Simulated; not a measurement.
## Trigonal Te

Computed with r²SCAN (PAW).

Settings: plane-wave cutoff 500 eV, 12×12×8 k mesh (along the axes of the cell as run), Fermi–Dirac smearing 0.05 eV, scalar-relativistic PAW data made under PBE.

Cell (relaxed at this level):

```yaml
crystal:
  lattice:
    - [4.62057, 0.00000, 0.00000]
    - [-2.31028, 4.00153, 0.00000]
    - [0.00000, 0.00000, 5.90631]
  atoms:
    - { symbol: Te, position: [0.00000, 0.25352, 0.33333] }
    - { symbol: Te, position: [0.74648, 0.74648, 0.00000] }
    - { symbol: Te, position: [0.25352, 0.00000, 0.66667] }
```

| Item | Result |
|---|---|
| band gap | 0.58 eV (on the SCF k mesh) |

Measured, for comparison: band gap 0.33 eV (temperature not stated, no zero-point or thermal correction, compiled measured gap; kind and temperature not stated; as tabulated in Kothakonda et al. (2022), arXiv:2208.02841).

Note: the cell comes from a level without a dispersion term, which matters for the spacing of layers, chains or molecules.

Spin–orbit coupling is not included; with these elements it can move the gap by several tenths of an eV or more.

Cost on a shared machine: roughly 6 core-minutes.

The program is a code for electronic structure.
